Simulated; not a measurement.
**Ni₂P, first-principles data**

Ni$_{2}$P:
```yaml
crystal:
  lattice:
    - [5.80474, 0.00000, 0.00000]
    - [-2.90237, 5.02705, 0.00000]
    - [0.00000, 0.00000, 3.31744]
  atoms:
    - { symbol: Ni, position: [0.60035, 0.00000, 0.50000] }
    - { symbol: Ni, position: [0.39965, 0.39965, 0.50000] }
    - { symbol: Ni, position: [0.00000, 0.60035, 0.50000] }
    - { symbol: Ni, position: [0.74047, 0.74047, 0.00000] }
    - { symbol: Ni, position: [0.00000, 0.25953, 0.00000] }
    - { symbol: Ni, position: [0.25953, 0.00000, 0.00000] }
    - { symbol: P, position: [0.33333, 0.66667, 0.00000] }
    - { symbol: P, position: [0.66667, 0.33333, 0.00000] }
    - { symbol: P, position: [0.00000, 0.00000, 0.50000] }
```

Space group P-62m (No. 189); conventional cell a = b = 5.805 Å, c = 3.317 Å, α = β = 90.00°, γ = 120.00°.

Method: PBEsol (plane waves, PAW). The cell and atoms are relaxed at this level. Other levels are named where they apply.

### Cell and energy

```yaml
volume_per_atom: 10.76 Å³
density: 7.63 g/cm³
Formation energy from the elements (no fitted shifts): -54 kJ/mol of atoms
```

### Electronic structure

```yaml
electronic_character: metallic (no gap)
Density of states at the Fermi level: 0.72 states/eV per atom (mean over ±0.08 eV)
```

### Mechanics

```yaml
Bulk modulus (Birch–Murnaghan fit): 218 GPa
Pressure derivative B′: 5.0
Elastic constants (relaxed ions, GPa): C11 = 304, C12 = 197, C13 = 180, C33 = 267, C44 = 49.3
mechanical_stability: stable (all eigenvalues of C positive)
hill_bulk_and_shear_moduli: 220 and 51.5 GPa
Young's modulus: 143 GPa
Poisson's ratio: 0.39
debye_temperature_from_the_elastic_constants: 396 K
```

Measured values beside these (the calculation is for a static lattice, so differences also hold thermal and zero-point effects unless the basis says static lattice):

```tsv
quantity	measured	PBEsol	basis and source
ΔH_f (eV/atom)	-0.64	-0.56	room temperature; 298 K; as given in Amanda Wang, Ryan Kingsbury, Matthew McDermott et al., Scientific Reports (2021), doi:10.1038/s41598-021-94550-5
```

The first step of the workflow began from a Materials Project structure, measured or hypothetical; the Crystallography Open Database files this formula in space group No. 189, but the cells were not matched. Its standing as an ambient phase is unchecked. Symmetry was held in the PBEsol relaxation; whether a distortion lowers the energy is not shown. The run is not spin-polarised. The program gave a warning on the electronic state, which may not be the lowest. As this level gives no gap, shear constants depend on the k-mesh and smearing (Fermi–Dirac, 0.1 eV here). On the denser mesh and wider smearing of the elastic run this cell carries a stress of 0.3 GPa. The references are the lowest solids computed at this level, not always the standard phases.

Potentials: the later of the program's two PAW sets.
